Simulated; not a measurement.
# CHB (triplet): wave-function methods side by side at distance B1–C2 = 3.626 Å, cc-pVDZ, part 2 of 2

Gaussian basis; cc-pVDZ, core rule «outside noble gas», up to 2 orbitals frozen.

### Step 11. CASSCF and MRCISD+Q, 8 electrons in 9 orbitals

File in.yaml:

```yaml
crystal:
  periodic: [false, false, false]
  atoms:
    - {symbol: B, position_ang: [0.000000, 0.000000, 2.774267]}
    - {symbol: C, position_ang: [0.000000, 0.000000, -0.851733]}
    - {symbol: H, position_ang: [0.000000, 0.000000, -1.922535]}
basis:
  gaussian: {orbitals: cc-pVDZ}
magnetization: {spin_polarized: false, initial_magnetization: 2}
correlation: {method: fic_mrcisd_q, electrons: outside_noble_gas, active_space: {window: {electrons: 8, orbitals: 9}, shells: [{species: B, l: s, shell: 2}, {species: B, l: p, shell: 2}, {species: C, l: s, shell: 2}, {species: C, l: p, shell: 2}, {species: H, l: s, shell: 1}]}}
```

Command:

```bash
$ dft run in.yaml --threads 1 --pin off --events-out ev --progress --plain --max-ram 2393MiB
```

Output, shortened:

```text
Functional definition: HF
  name "HF"
  cite "Fock, Z. Phys. 61, 126 (1930) doi:10.1007/BF01340294"
  parent pbe
[...]
560 factors; integrals over basis functions are off by at most 2.2e-7 eV
[...]
mean field -1708.75892755 eV, -62.7957323489 hartree, gradient 1.3e-6 eV, S^2 2.000000; 22 other end points of the search recorded, 0 dependent functions left out
reference -1708.75892755 eV, -62.7957323489 hartree; 7, 5 occupied and 26, 28 virtual orbitals, 560 factors
state -1710.76055776 eV, -62.8692909026 hartree
contracted CI cycle   1: correlation 0.00000000 eV, 0.0000000000 hartree, residual 1.24e1 eV
contracted CI cycle   2: correlation -2.50787079 eV, -0.0921625516 hartree, residual 2.48e0 eV
contracted CI cycle   3: correlation -2.59843723 eV, -0.0954908069 hartree, residual 4.72e-1 eV
contracted CI cycle   4: correlation -2.60213657 eV, -0.0956267550 hartree, residual 1.11e-1 eV
contracted CI cycle   5: correlation -2.60233214 eV, -0.0956339421 hartree, residual 2.48e-2 eV
contracted CI cycle   6: correlation -2.60234181 eV, -0.0956342977 hartree, residual 6.35e-3 eV
contracted CI cycle   7: correlation -2.60234243 eV, -0.0956343203 hartree, residual 1.63e-3 eV
contracted CI cycle   8: correlation -2.60234247 eV, -0.0956343218 hartree, residual 3.92e-4 eV
state -1710.76055776 eV, -62.8692909026 hartree; corrected -1713.49606355 eV, -62.9698188862 hartree
Total energy: -1713.49606355 eV, -62.9698188862 hartree
Checks for a lower state left out: starts, orbital_swaps
```

Run time: 4.3 s. Hardware: 1 thread of Arm Neoverse V2, shared host; peak memory 0.33 GiB.

From the report: 3,880 determinants; active occupations 1.98, 1.93, 1.89, 1.00, 1.00, 0.07, 0.06, 0.05, 0.02.

### Step 12. CASSCF and NEVPT2, 8 electrons in 9 orbitals

File in.yaml:

```yaml
crystal:
  periodic: [false, false, false]
  atoms:
    - {symbol: B, position_ang: [0.000000, 0.000000, 2.774267]}
    - {symbol: C, position_ang: [0.000000, 0.000000, -0.851733]}
    - {symbol: H, position_ang: [0.000000, 0.000000, -1.922535]}
basis:
  gaussian: {orbitals: cc-pVDZ}
magnetization: {spin_polarized: false, initial_magnetization: 2}
correlation: {method: sc_nevpt2, electrons: outside_noble_gas, active_space: {window: {electrons: 8, orbitals: 9}, shells: [{species: B, l: s, shell: 2}, {species: B, l: p, shell: 2}, {species: C, l: s, shell: 2}, {species: C, l: p, shell: 2}, {species: H, l: s, shell: 1}]}}
```

Same command.

Output, shortened:

```text
Functional definition: HF
  name "HF"
  cite "Fock, Z. Phys. 61, 126 (1930) doi:10.1007/BF01340294"
  parent pbe
[...]
560 factors; integrals over basis functions are off by at most 2.2e-7 eV
[...]
mean field -1708.75892755 eV, -62.7957323489 hartree, gradient 1.3e-6 eV, S^2 2.000000; 22 other end points of the search recorded, 0 dependent functions left out
reference -1708.75892755 eV, -62.7957323489 hartree; 7, 5 occupied and 26, 28 virtual orbitals, 560 factors
state -1710.76055776 eV, -62.8692909026 hartree
state -1710.76055776 eV, -62.8692909026 hartree; corrected -1712.75425287 eV, -62.9425578465 hartree
Total energy: -1712.75425287 eV, -62.9425578465 hartree
Checks for a lower state left out: starts, orbital_swaps
```

Wall time 3.1 s (1 thread of Arm Neoverse V2, shared host).

From the report: 3,880 determinants; active occupations 1.98, 1.93, 1.89, 1.00, 1.00, 0.07, 0.06, 0.05, 0.02.

### Step 13. Natural occupations

Natural occupations of the CASSCF valence state about the gap (report; correlated orbitals 1 to 9): 1.983, 1.931, 1.891, 1.000, 1.000, 0.066, 0.055, 0.053, 0.020. The count of effectively unpaired electrons, Σ n²(2 − n)², is 2.10; a single determinant of this spin has 2.

### Step 14. Misses and costs

The yardstick is UCCSDT(Q), where the cluster series has nearly closed. Rows without a time come out of other runs: HF, MP2 and CCSD of CCSD(T), CCSDT of CCSDT(Q), CASSCF and MRCISD of the multireference runs. The times of RCCSD(T), UCCSD(T) include forces.

Differences are taken before rounding.

| method | energy from the lowest RHF (kcal/mol) | from UCCSDT(Q) (kcal/mol) | time |
| --- | --- | --- | --- |
| RHF | 0.00 | +109.18 |  |
| RMP2 | -77.08 | +32.10 |  |
| UMP2 | -77.11 | +32.06 |  |
| CISD | -99.37 | +9.81 | 1.1 s |
| RCCSD | -106.74 | +2.44 |  |
| UCCSD | -106.84 | +2.34 |  |
| RCCSD(T) | -108.50 | +0.67 | 4.1 s |
| UCCSD(T) | -108.52 | +0.65 | 6 s |
| BCCD(T) | -108.50 | +0.68 | 3 s |
| RCCSDT | -109.10 | +0.07 |  |
| UCCSDT | -109.12 | +0.06 |  |
| RCCSDT(Q) | -109.16 | +0.01 | 12 s |
| UCCSDT(Q) | -109.18 | 0 | 17 s |
| CASSCF pair | -13.31 | +95.87 |  |
| NEVPT2 pair | -81.58 | +27.59 | 1.4 s |
| MRCISD pair | -101.90 | +7.27 |  |
| MRCISD+Q pair | -110.50 | -1.32 | 2.1 s |
| CASSCF valence | -46.16 | +63.02 |  |
| NEVPT2 valence | -92.14 | +17.04 | 3.1 s |
| MRCISD valence | -106.17 | +3.01 |  |
| MRCISD+Q valence | -109.24 | -0.06 | 4.3 s |

Among the levels timed on like hardware and quicker than the yardstick, those that no quicker one beats, quickest first: CISD (1.1 s, +9.81 kcal/mol); MRCISD+Q pair (2.1 s, -1.32 kcal/mol); BCCD(T) (3 s, +0.68 kcal/mol); RCCSD(T) (4.1 s, +0.67 kcal/mol); MRCISD+Q valence (4.3 s, -0.06 kcal/mol); RCCSDT(Q) (12 s, +0.01 kcal/mol).

Left out of the table: UHF (another determinant or state than the rows shown).

### Step 15. Outcome

The summary covers parts 1 to 2.

```
                         quantity                                                                     value
   UCCSDT(Q) below the RHF energy                                                                -4.7344 eV
              RMP2 from UCCSDT(Q)                                                           +32.10 kcal/mol
              UMP2 from UCCSDT(Q)                                                           +32.06 kcal/mol
             RCCSD from UCCSDT(Q)                                                            +2.44 kcal/mol
          RCCSD(T) from UCCSDT(Q)                                                            +0.67 kcal/mol
          UCCSD(T) from UCCSDT(Q)                                                            +0.65 kcal/mol
         RCCSDT(Q) from UCCSDT(Q)                                                            +0.01 kcal/mol
       NEVPT2 pair from UCCSDT(Q)                                                           +27.59 kcal/mol
     MRCISD+Q pair from UCCSDT(Q)                                                            -1.32 kcal/mol
    NEVPT2 valence from UCCSDT(Q)                                                           +17.04 kcal/mol
levels within 1 kcal/mol (43 meV)  RCCSD(T), UCCSD(T), BCCD(T), RCCSDT, UCCSDT, RCCSDT(Q), MRCISD+Q valence
                    T1 diagnostic                                                                     0.018
   effectively unpaired electrons                                                                      2.10
```

RCCSD(T) misses by +0.67 kcal/mol, 0.6 % of the correlation energy. One determinant dominates. Of the multireference levels listed MRCISD+Q valence comes nearest in total energy (-0.06 kcal/mol), which doesn't show that its space is the better one. Coupled cluster took another determinant than the lowest Hartree-Fock one. These misses are within one basis, not against nature; the frozen cores of restricted and unrestricted runs differ, which can shift their rows.

For cost: RCCSDT(Q) gets within 0.01 kcal/mol in 12 s, where UCCSDT(Q) took 17 s; the quickest level in the cost chart, CISD, takes 1.1 s and misses by 9.81 kcal/mol.
